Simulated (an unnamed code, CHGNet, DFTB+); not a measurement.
# How well does each level of theory give the cohesive energy of hcp Co?

Reference value: 4.47 eV/atom (measured, finite-temperature (and zero-point) corrections as in the cited sets; as tabulated in Jana et al. (2018), arXiv:1807.00350).

```tsv
level (code)	value (eV/atom)	cell (Å³/atom)
GFN1-xTB as cut by DFTB+	2.68	10.35
CHGNet-r²SCAN	2.18	10.65
LDA (unnamed code)	6.67	10.01
PBE (unnamed code)	…	10.86
PBE-D4 (unnamed code)	5.45	10.57
rVV10 (unnamed code)	5.11	11.02
r²SCAN-D4 (unnamed code)	…	10.55
HSE06 (unnamed code)	3.14	11.98
```

Q: Complete the blanks.

A: 
- PBE (unnamed code), value (eV/atom): 5.02
- r²SCAN-D4 (unnamed code), value (eV/atom): 4.84

Errors against the reference: GFN1-xTB as cut by DFTB+ -1.79 eV/atom, CHGNet-r²SCAN -2.29 eV/atom, LDA +2.20 eV/atom, PBE +0.55 eV/atom, PBE-D4 +0.98 eV/atom, rVV10 +0.64 eV/atom, r²SCAN-D4 +0.37 eV/atom, HSE06 -1.33 eV/atom.

Leaving aside GFN1-xTB as cut by DFTB+ (doubt noted below), CHGNet-r²SCAN (doubt noted below), HSE06 (doubt noted below): Of the ranked levels r²SCAN-D4 (+0.37 eV/atom) comes nearest. Farthest off among them: LDA (+2.20 eV/atom). Of the ranked levels only r²SCAN-D4 lands within 0.5 eV/atom. All 5 levels lie above the reference. A very large miss is first of all the level's own, though another phase or state, or a fault of the measured value, is possible (LDA).

Free atoms are spin-polarised, in the lowest state found; at levels without +SOC their spin–orbit coupling is left out. Spin-polarised runs: LDA (parallel moments), PBE (parallel moments), PBE-D4 (parallel moments), rVV10 (parallel moments), r²SCAN-D4 (parallel moments), HSE06 (parallel moments). GFN1-xTB as cut by DFTB+: the free atoms are run in the same model without spin. GFN1-xTB as cut by DFTB+: the method was fitted mainly to molecules. GFN1-xTB as cut by DFTB+: this magnet was run without spin. GFN1-xTB as cut by DFTB+: codes differ in how they cut the long-range tail of xTB's charge interaction in a crystal, so the value belongs to this code. CHGNet-r²SCAN: free atoms can lie outside what these potentials were trained on. HSE06: the crystal's electronic state is in doubt. Its cell is stretched along c (4.45 Å, against 4.03 Å in PBE at the same a of 2.49 Å) and far too soft (bulk modulus 69 GPa, against 215 GPa in PBE), so neither its cohesive energy nor its volume should be taken as the functional's own. rVV10: the free atom was started from a moment of 1 μB, the other density-functional atoms from 3 μB (the true ground state is a quartet), so its value is less sure. Each level is taken at its own relaxed cell. Cutoffs and k meshes differ between the levels. The unnamed code's density-functional and Hartree–Fock values are scalar-relativistic unless marked +SOC, with PAW data made under PBE.

Machine-learned potentials (CHGNet-r²SCAN) are trained on DFT data: a solid inside that data is no test of them.

Differences are worked out from the printed values.
